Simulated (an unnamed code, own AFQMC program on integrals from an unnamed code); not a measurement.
**AlH₂+ (triplet): quantum Monte Carlo beside coupled cluster, cc-pVDZ**

Aim: compute AlH₂+ (triplet) with auxiliary-field quantum Monte Carlo on the same integrals as coupled cluster, and set the energies side by side.

Program: unnamed code, Gaussian basis, and an in-house AFQMC program on its integrals; all values are calculated. Level of theory: cc-pVDZ, frozen cores. These are calculated values, not measurements.

Plan: Full CI; PBE (unrestricted); r2SCAN (unrestricted); PBE0 (unrestricted); B3LYP (unrestricted); wB97M-V (unrestricted); B2PLYP (unrestricted); CCSD(T) on ROHF; Full CI; Full CI (quintet); CCSDT(Q) on ROHF; Phaseless AFQMC, CISD trial on ROHF; Phaseless AFQMC, single-determinant trial on ROHF; Free-projection AFQMC, CISD trial on ROHF; Free-projection AFQMC, single-determinant trial on ROHF; CCSD(T) on UHF; Full CI; CCSDT(Q) on UHF; Phaseless AFQMC, CISD trial on UHF; Phaseless AFQMC, single-determinant trial on UHF; Free-projection AFQMC, CISD trial on UHF; Free-projection AFQMC, single-determinant trial on UHF; Phaseless AFQMC, CISD trial on UHF.

1 further run of the same task is left out (it didn't finish).

## 1. What is computed

The geometry is a PBE0/def2-TZVP stationary point (not a proven minimum).

3 atoms, charge 1, spin multiplicity 3.

Atoms are counted from 1 here; the program's logs count them from 0.

Bond lengths: Al1–H2 1.722 Å, Al1–H3 1.722 Å. Angles: H2–Al1–H3 63.0°.

## 2. Full CI

in.yaml

```yaml
crystal:
  periodic: [false, false, false]
  atoms:
    - {symbol: Al, position_ang: [0.000000, 0.000000, -0.102095]}
    - {symbol: H, position_ang: [0.000000, 0.899579, 1.366496]}
    - {symbol: H, position_ang: [0.000000, -0.899579, 1.366496]}
basis:
  gaussian: {orbitals: cc-pVDZ}
total_charge: 1
magnetization: {spin_polarized: false, initial_magnetization: 2}
correlation: {method: fci, electrons: outside_noble_gas}
```

Run with:

```bash
$ dft run in.yaml --threads 1 --pin off --events-out ev --progress --plain --max-ram 1843MiB
```

Standard output:

```text
Functional definition: HF
  name "HF"
  cite "Fock, Z. Phys. 61, 126 (1930) doi:10.1007/BF01340294"
  parent pbe
  exchange = exact_x
  correlation = 0
514 factors; integrals over basis functions are off by at most 2.4e-7 eV
mean field evaluation 1: about -6603.2316 eV, gradient 4.7e0 eV
mean field evaluation 2: about -6603.2343 eV, gradient 4.7e0 eV
mean field evaluation 4: about -6603.5686 eV, gradient 4.6e-1 eV
mean field evaluation 8: about -6603.5770 eV, gradient 7.6e-3 eV
mean field evaluation 16: about -6603.2122 eV, gradient 2.6e0 eV
mean field -6603.57701759 eV, -242.6769793313 hartree, gradient 1.0e-5 eV, S^2 2.000000; 2 other end points of the search recorded, 0 dependent functions left out
5 core orbitals not correlated: weight in the atoms' cores, before any rotation towards them, 1.000 or more for the frozen orbitals, at most 0.000 for the correlated occupied ones
reference -6603.57701759 eV, -242.6769793313 hartree; 3, 1 occupied and 20, 22 virtual orbitals, 514 factors
state -6605.26296889 eV, -242.7389368985 hartree
Total energy: -6605.26296889 eV, -242.7389368985 hartree
```

It took 0.39 s on 1 thread of Intel Xeon 6975P-C (Granite Rapids), shared host.

From the report: 16,572 determinants, symmetry B2.

## 3. PBE (unrestricted)

Changes to in.yaml since step 2:

```diff
@@ -9,3 +9,4 @@
 total_charge: 1
-magnetization: {spin_polarized: false, initial_magnetization: 2}
-correlation: {method: fci, electrons: outside_noble_gas}
+magnetization: {spin_polarized: true, initial_magnetization: 2}
+hamiltonian: {xc: {name: PBE}}
+output: {orbitals: {seedname: orbitals}}
```

Same command.

Standard output:

```text
Functional definition: PBE
  name "PBE"
  cite "Perdew, Burke & Ernzerhof, Phys. Rev. Lett. 77, 3865 (1996) doi:10.1103/PhysRevLett.77.3865"
  parent pbe
  parameter kappa = 0.804
  parameter beta = 0.06672455060314922
  exchange = pbe_x(kappa = kappa, mu = beta*pi^2/3)
  correlation = pbe_c(beta = beta)
267 factors; integrals over basis functions are off by at most 1.2e-3 eV
mean field evaluation 1: about -6612.7201 eV, gradient 8.6e0 eV
mean field evaluation 2: about -6612.7161 eV, gradient 8.3e0 eV
mean field evaluation 4: about -6613.6626 eV, gradient 1.5e-1 eV
mean field evaluation 8: about -6613.6613 eV, gradient 3.0e-3 eV
mean field -6613.66125491 eV, -243.0475682172 hartree, gradient 4.7e-5 eV, S^2 2.005943; 0 other end points of the search recorded, 0 dependent functions left out
reference -6613.66129095 eV, -243.0475695419 hartree; 8, 6 occupied and 20, 22 virtual orbitals, 267 factors
Total energy: -6613.66129095 eV, -243.0475695419 hartree
```

Run time: 0.24 s. Hardware: 1 thread of Intel Xeon 6975P-C (Granite Rapids), shared host.

From the report: ⟨S²⟩ of the determinant 2.006 (pure triplet: 2.00).

## 4. r2SCAN (unrestricted)

Changes to in.yaml since step 3:

```diff
@@ -10,3 +10,2 @@
 magnetization: {spin_polarized: true, initial_magnetization: 2}
-hamiltonian: {xc: {name: PBE}}
-output: {orbitals: {seedname: orbitals}}
+hamiltonian: {xc: {name: r2SCAN}}
```

Launched as before.

Standard output:

```text
Functional definition: r2SCAN
  name "r2SCAN"
  cite "Furness, Kaplan, Ning, Perdew & Sun, J. Phys. Chem. Lett. 11, 8208 (2020) doi:10.1021/acs.jpclett.0c02405"
  cite "Furness, Kaplan, Ning, Perdew & Sun, J. Phys. Chem. Lett. 11, 9248 (2020) doi:10.1021/acs.jpclett.0c03077"
  parent r2scan
  parameter k0 = 0.174
  parameter k1 = 0.065
  parameter a1 = 4.9479
  exchange = r2scan_x(k0 = k0, k1 = k1, a1 = a1)
  correlation = r2scan_c
267 factors; integrals over basis functions are off by at most 1.2e-3 eV
mean field evaluation 1: about -6616.0489 eV, gradient 7.5e0 eV
mean field evaluation 2: about -6616.4149 eV, gradient 5.4e0 eV
mean field evaluation 4: about -6616.8117 eV, gradient 1.7e-1 eV
mean field evaluation 8: about -6616.8105 eV, gradient 5.0e-3 eV
mean field -6616.81052031 eV, -243.1633015863 hartree, gradient 4.3e-5 eV, S^2 2.013243; 0 other end points of the search recorded, 0 dependent functions left out
reference -6616.81053352 eV, -243.1633020717 hartree; 8, 6 occupied and 20, 22 virtual orbitals, 267 factors
Total energy: -6616.81053352 eV, -243.1633020717 hartree
```

Wall time 0.54 s (1 thread of Intel Xeon 6975P-C (Granite Rapids), shared host).

From the report: ⟨S²⟩ of the determinant 2.013 (pure triplet: 2.00).

## 5. PBE0 (unrestricted)

Changes to in.yaml since step 4:

```diff
@@ -10,2 +10,3 @@
 magnetization: {spin_polarized: true, initial_magnetization: 2}
-hamiltonian: {xc: {name: r2SCAN}}
+hamiltonian: {xc: {name: PBE0}}
+output: {orbitals: {seedname: orbitals}}
```

The command is unchanged.

Standard output:

```text
Functional definition: PBE0
  name "PBE0"
  cite "Adamo & Barone, J. Chem. Phys. 110, 6158 (1999) doi:10.1063/1.478522"
  cite "Perdew, Burke & Ernzerhof, Phys. Rev. Lett. 77, 3865 (1996) doi:10.1103/PhysRevLett.77.3865"
  parent pbe
  parameter a = 0.25
  parameter kappa = 0.804
  parameter beta = 0.06672455060314922
  exchange = (1 - a)*pbe_x(kappa = kappa, mu = beta*pi^2/3) + a*exact_x
  correlation = pbe_c(beta = beta)
267 factors; integrals over basis functions are off by at most 1.2e-3 eV
mean field evaluation 1: about -6613.7213 eV, gradient 6.8e0 eV
mean field evaluation 2: about -6614.1990 eV, gradient 3.3e0 eV
mean field evaluation 4: about -6614.3406 eV, gradient 9.1e-2 eV
mean field evaluation 8: about -6614.3402 eV, gradient 5.4e-4 eV
mean field -6614.34016863 eV, -243.0725178363 hartree, gradient 4.2e-5 eV, S^2 2.010161; 0 other end points of the search recorded, 0 dependent functions left out
reference -6614.34019556 eV, -243.0725188261 hartree; 8, 6 occupied and 20, 22 virtual orbitals, 267 factors
Total energy: -6614.34019556 eV, -243.0725188261 hartree
```

Wall time 0.27 s (1 thread of Intel Xeon 6975P-C (Granite Rapids), shared host).

From the report: ⟨S²⟩ of the determinant 2.010 (pure triplet: 2.00).

## 6. B3LYP (unrestricted)

Changes to in.yaml since step 5:

```diff
@@ -10,3 +10,2 @@
 magnetization: {spin_polarized: true, initial_magnetization: 2}
-hamiltonian: {xc: {name: PBE0}}
-output: {orbitals: {seedname: orbitals}}
+hamiltonian: {xc: {name: B3LYP}}
```

Launched as before.

Standard output, shortened:

```text
Functional definition: B3LYP
  name "B3LYP"
  cite "Stephens, Devlin, Chabalowski & Frisch, J. Phys. Chem. 98, 11623 (1994) doi:10.1021/j100096a001"
  cite "Becke, Phys. Rev. A 38, 3098 (1988) doi:10.1103/PhysRevA.38.3098"
  cite "Lee, Yang & Parr, Phys. Rev. B 37, 785 (1988) doi:10.1103/PhysRevB.37.785"
  cite "Vosko, Wilk & Nusair, Can. J. Phys. 58, 1200 (1980) doi:10.1139/p80-159"
[...]
267 factors; integrals over basis functions are off by at most 1.2e-3 eV
[...]
mean field -6618.14846128 eV, -243.2124700098 hartree, gradient 3.2e-5 eV, S^2 2.008670; 0 other end points of the search recorded, 0 dependent functions left out
reference -6618.14865299 eV, -243.2124770549 hartree; 8, 6 occupied and 20, 22 virtual orbitals, 267 factors
Total energy: -6618.14865299 eV, -243.2124770549 hartree
```

Wall time 0.27 s (1 thread of Intel Xeon 6975P-C (Granite Rapids), shared host).

From the report: ⟨S²⟩ of the determinant 2.009 (pure triplet: 2.00).

## 7. wB97M-V (unrestricted)

Changes to in.yaml since step 6:

```diff
@@ -10,2 +10,3 @@
 magnetization: {spin_polarized: true, initial_magnetization: 2}
-hamiltonian: {xc: {name: B3LYP}}
+hamiltonian: {xc: {name: wB97M-V}}
+output: {orbitals: {seedname: orbitals}}
```

Launched as before.

Standard output, shortened:

```text
Functional definition: wB97M-V
  name "wB97M-V"
  cite "Mardirossian & Head-Gordon, J. Chem. Phys. 144, 214110 (2016) doi:10.1063/1.4952647"
  cite "Becke, J. Chem. Phys. 107, 8554 (1997) doi:10.1063/1.475007"
  cite "Vydrov & Van Voorhis, J. Chem. Phys. 133, 244103 (2010) doi:10.1063/1.3521275"
  # Of w^i u^j: cxij and so on, Table III.
[...]
  gx(w, u) = 1 - cx + cx01*u + cx10*w
  gss(w, u) = css00 + css04*u^4 + css10*w + css20*w^2 + css43*w^4*u^3
  gos(w, u) = cos00 + cos10*w + (cos20 + cos21*u)*w^2 + (cos60 + cos61*u)*w^6
[...]
      + integral(e_c_pw_mod_opposite_spin*gos(b97_w_opposite, b97_u_opposite)) + vv10(b, c)
267 factors; integrals over basis functions are off by at most 1.2e-3 eV
106 factors; integrals over basis functions are off by at most 1.0e-5 eV
[...]
mean field -6616.71499393 eV, -243.1597910563 hartree, gradient 3.2e-5 eV, S^2 2.008044; 0 other end points of the search recorded, 0 dependent functions left out
reference -6616.71502979 eV, -243.1597923742 hartree; 8, 6 occupied and 20, 22 virtual orbitals, 267 factors
Total energy: -6616.71502979 eV, -243.1597923742 hartree
```

Wall time 0.99 s (1 thread of Intel Xeon 6975P-C (Granite Rapids), shared host).

From the report: ⟨S²⟩ of the determinant 2.008 (pure triplet: 2.00).

## 8. B2PLYP (unrestricted)

Changes to in.yaml since step 7:

```diff
@@ -10,3 +10,3 @@
 magnetization: {spin_polarized: true, initial_magnetization: 2}
-hamiltonian: {xc: {name: wB97M-V}}
-output: {orbitals: {seedname: orbitals}}
+hamiltonian: {xc: {name: B2PLYP}}
+correlation: {electrons: outside_noble_gas}
```

Same command.

Standard output, shortened:

```text
Functional definition: B2PLYP
  name "B2PLYP"
  cite "Grimme, J. Chem. Phys. 124, 034108 (2006) doi:10.1063/1.2148954"
  cite "Becke, Phys. Rev. A 38, 3098 (1988) doi:10.1103/PhysRevA.38.3098"
  cite "Lee, Yang & Parr, Phys. Rev. B 37, 785 (1988) doi:10.1103/PhysRevB.37.785"
[...]
267 factors; integrals over basis functions are off by at most 1.2e-3 eV
[...]
mean field -6613.84554508 eV, -243.0543407560 hartree, gradient 1.2e-6 eV, S^2 2.017171; 0 other end points of the search recorded, 0 dependent functions left out
5 core orbitals not correlated: weight in the atoms' cores, before any rotation towards them, 1.000 or more for the frozen orbitals, at most 0.000 for the correlated occupied ones
reference -6613.84566652 eV, -243.0543452189 hartree; 3, 1 occupied and 20, 22 virtual orbitals, 267 factors
second order -1.25401079 eV of doubles, -0.00000000 eV of singles
Total energy: -6614.18424943 eV, -243.0667879114 hartree
```

It took 0.3 s on 1 thread of Intel Xeon 6975P-C (Granite Rapids), shared host.

From the report: ⟨S²⟩ of the determinant 2.017 (pure triplet: 2.00).

## 9. CCSD(T) on ROHF

Changes to in.yaml since step 8:

```diff
@@ -9,4 +9,3 @@
 total_charge: 1
-magnetization: {spin_polarized: true, initial_magnetization: 2}
-hamiltonian: {xc: {name: B2PLYP}}
-correlation: {electrons: outside_noble_gas}
+magnetization: {spin_polarized: false, initial_magnetization: 2}
+correlation: {method: ccsd_t, electrons: outside_noble_gas, hamiltonian_folder: ham}
```

Launched as before.

Standard output, shortened:

```text
Functional definition: HF
  name "HF"
  cite "Fock, Z. Phys. 61, 126 (1930) doi:10.1007/BF01340294"
  parent pbe
[...]
267 factors; integrals over basis functions are off by at most 1.2e-3 eV
[...]
mean field -6603.57698763 eV, -242.6769782302 hartree, gradient 8.9e-6 eV, S^2 2.000000; 2 other end points of the search recorded, 0 dependent functions left out
[...]
5 core orbitals not correlated: weight in the atoms' cores, before any rotation towards them, 1.000 or more for the frozen orbitals, at most 0.000 for the correlated occupied ones
reference -6603.57698763 eV, -242.6769782302 hartree; 3, 1 occupied and 20, 22 virtual orbitals, 267 factors
second order -1.07219336 eV of doubles, -0.14490129 eV of singles
cycle   1  -1.49214181 eV  change   -2.7e-1 eV  update   5.0e-2
[...]
cycle  10  -1.64362667 eV  change    4.2e-6 eV  update   2.0e-6
perturbative correction -0.03021086 eV, -0.0011102285 hartree
Total energy: -6605.25082516 eV, -242.7384906248 hartree
```

Wall time 0.21 s (1 thread of Intel Xeon 6975P-C (Granite Rapids), shared host).

From the report: correlation -1.6738 eV; T1 0.035; largest double amplitude 0.09.

This run also writes the integrals to the folder ham.

## 10. Full CI

in.yaml

```yaml
hamiltonian:
  integrals:
    folder: ../ham
correlation: {method: fci}
```

The command is unchanged.

Standard output:

```text
Functional definition: HF
  name "HF"
  cite "Fock, Z. Phys. 61, 126 (1930) doi:10.1007/BF01340294"
  parent pbe
  exchange = exact_x
  correlation = 0
reference -6603.57698763 eV, -242.6769782302 hartree; 3, 1 occupied and 20, 22 virtual orbitals, 267 factors
state -6605.26296317 eV, -242.7389366883 hartree
Total energy: -6605.26296317 eV, -242.7389366883 hartree
```

Run time: 0.75 s. Hardware: 1 thread of Intel Xeon 6975P-C (Granite Rapids), shared host.

From the report: 10,502 determinants.

## 11. Full CI (quintet)

in.yaml

```yaml
crystal:
  periodic: [false, false, false]
  atoms:
    - {symbol: Al, position_ang: [0.000000, 0.000000, -0.102095]}
    - {symbol: H, position_ang: [0.000000, 0.899579, 1.366496]}
    - {symbol: H, position_ang: [0.000000, -0.899579, 1.366496]}
basis:
  gaussian: {orbitals: cc-pVDZ}
total_charge: 1
magnetization: {spin_polarized: false, initial_magnetization: 4}
correlation: {method: fci, electrons: outside_noble_gas}
```

The command is unchanged.

Standard output:

```text
Functional definition: HF
  name "HF"
  cite "Fock, Z. Phys. 61, 126 (1930) doi:10.1007/BF01340294"
  parent pbe
  exchange = exact_x
  correlation = 0
516 factors; integrals over basis functions are off by at most 2.4e-7 eV
mean field evaluation 1: about -6597.3895 eV, gradient 8.4e0 eV
mean field evaluation 2: about -6597.3962 eV, gradient 8.4e0 eV
mean field evaluation 4: about -6598.4212 eV, gradient 4.3e-1 eV
mean field evaluation 8: about -6598.4248 eV, gradient 4.4e-4 eV
mean field -6598.42480483 eV, -242.4876390045 hartree, gradient 1.6e-6 eV, S^2 6.000000; 0 other end points of the search recorded, 0 dependent functions left out
mean field evaluation 16: about -6598.4257 eV, gradient 6.7e-2 eV
5 core orbitals not correlated: weight in the atoms' cores, before any rotation towards them, 1.000 or more for the frozen orbitals, at most 0.000 for the correlated occupied ones
reference -6598.42480483 eV, -242.4876390045 hartree; 4, 0 occupied and 19, 23 virtual orbitals, 516 factors
state -6598.73935100 eV, -242.4991983630 hartree
Total energy: -6598.73935100 eV, -242.4991983630 hartree
```

Wall time 0.39 s (1 thread of Intel Xeon 6975P-C (Granite Rapids), shared host).

From the report: 2,236 determinants, symmetry A2.

## 12. CCSDT(Q) on ROHF

Changes to in.yaml since step 11:

```diff
@@ -9,3 +9,3 @@
 total_charge: 1
-magnetization: {spin_polarized: false, initial_magnetization: 4}
-correlation: {method: fci, electrons: outside_noble_gas}
+magnetization: {spin_polarized: false, initial_magnetization: 2}
+correlation: {method: ccsdt_q, electrons: outside_noble_gas}
```

The command is unchanged.

Standard output, shortened:

```text
Functional definition: HF
  name "HF"
  cite "Fock, Z. Phys. 61, 126 (1930) doi:10.1007/BF01340294"
  parent pbe
[...]
514 factors; integrals over basis functions are off by at most 2.4e-7 eV
[...]
mean field -6603.57701759 eV, -242.6769793313 hartree, gradient 1.0e-5 eV, S^2 2.000000; 2 other end points of the search recorded, 0 dependent functions left out
[...]
5 core orbitals not correlated: weight in the atoms' cores, before any rotation towards them, 1.000 or more for the frozen orbitals, at most 0.000 for the correlated occupied ones
reference -6603.57701759 eV, -242.6769793313 hartree; 3, 1 occupied and 20, 22 virtual orbitals, 514 factors
second order -1.07220825 eV of doubles, -0.14490194 eV of singles
cycle   1  -1.49214266 eV  change   -2.7e-1 eV  update   5.2e-2
[...]
cycle  13  -1.68563117 eV  change   -6.4e-8 eV  update   1.8e-7
perturbative correction -0.00026197 eV, -0.0000096273 hartree
Total energy: -6605.26291073 eV, -242.7389347615 hartree
```

Run time: 1.1 s. Hardware: 1 thread of Intel Xeon 6975P-C (Granite Rapids), shared host.

From the report: correlation -1.6859 eV; T1 0.036; largest double amplitude 0.10.

## 13. Phaseless AFQMC, CISD trial on ROHF

It reads the integrals that the CCSD(T) run on this determinant wrote.

Run with:

```bash
$ afqmc ham --method phaseless --trial cisd --walkers 130 --populations 1 --least-time 40 --time-step 0.005 --steps-per-block 50 --equilibration-blocks 28 --max-blocks 300 --target-error 0.00024 --factor-cut 1e-05 --start spin_pure --seed 8603 --release-times 0.24,0.51,0.99,1.62,2.4 --release-step 0.03 --release-every 4 --taylor-order 6
```

Standard output:

```text
orbitals 23  electrons 3 1  factors 158 of 267
reference energy -242.67697823 Eh
CCSD correlation -0.06040220 Eh in 10 cycles, weight of the determinant in the CISD state 0.9419
energy of the start -242.737380 Eh
 block  time / (1/Eh)  mean weight  energy / Eh
     1     0.250  0.9999  -242.737377
     2     0.500  1.0000  -242.737534
     3     0.750  0.9994  -242.737589
     4     1.000  0.9992  -242.737740
     5     1.250  0.9994  -242.737849
     6     1.500  0.9996  -242.737857
     7     1.750  0.9998  -242.738036
     8     2.000  0.9996  -242.738028
     9     2.250  0.9992  -242.737956
    10     2.500  0.9997  -242.737875
    13     3.250  0.9994  -242.738671
    17     4.250  0.9994  -242.738660
    21     5.250  0.9995  -242.738585
    25     6.250  1.0000  -242.738442
    29     7.250  1.0003  -242.738690
    33     8.250  0.9997  -242.738715
    37     9.250  1.0011  -242.738064
    41    10.250  1.0001  -242.738596
    45    11.250  1.0008  -242.738802
    49    12.250  0.9992  -242.738567
    53    13.250  1.0003  -242.739003
    57    14.250  0.9995  -242.738790
    61    15.250  1.0001  -242.738785
    65    16.250  0.9995  -242.738978
    69    17.250  0.9991  -242.738600
    73    18.250  0.9994  -242.738843
    77    19.250  1.0003  -242.738224
    81    20.250  1.0001  -242.738123
    85    21.250  0.9995  -242.738625
    89    22.250  0.9998  -242.738794
    93    23.250  0.9996  -242.739017
    97    24.250  0.9998  -242.738388
   101    25.250  1.0000  -242.738819
   105    26.250  1.0005  -242.738026
   109    27.250  1.0000  -242.738414
   113    28.250  1.0007  -242.738310
   117    29.250  0.9997  -242.738612
   121    30.250  0.9995  -242.739206
   125    31.250  0.9999  -242.739175
   129    32.250  1.0003  -242.738937
   133    33.250  1.0002  -242.738495
   137    34.250  1.0003  -242.738687
   141    35.250  0.9994  -242.738618
   145    36.250  1.0003  -242.738277
   149    37.250  0.9998  -242.738650
   153    38.250  1.0003  -242.738402
   157    39.250  1.0008  -242.738407
   161    40.250  1.0005  -242.738311
   165    41.250  1.0001  -242.738895
   169    42.250  1.0002  -242.738830
   173    43.250  0.9997  -242.739192
   177    44.250  0.9993  -242.739138
   181    45.250  0.9999  -242.739193
   185    46.250  1.0002  -242.738656
blocks merged  error / Eh  count
     1  0.000026  160
     2  0.000032  80
     4  0.000041  40
     8  0.000053  20
    16  0.000059  10
released: time / (1/Eh)  energy / Eh  error  mean overlap
  0.24  -242.738787  0.000065  0.9978
  0.51  -242.738845  0.000072  1.0016
  0.99  -242.738874  0.000066  1.0059
  1.62  -242.738895  0.000059  1.0003
  2.40  -242.738862  0.000052  1.0031
energy -242.738694 +/- 0.000053 Eh
```

Energy -6605.2564 ± 0.0014 eV. The run doesn't count as converged. Caveats: constraint bias not in the error; error not settled.

[end of part 1 of 2]
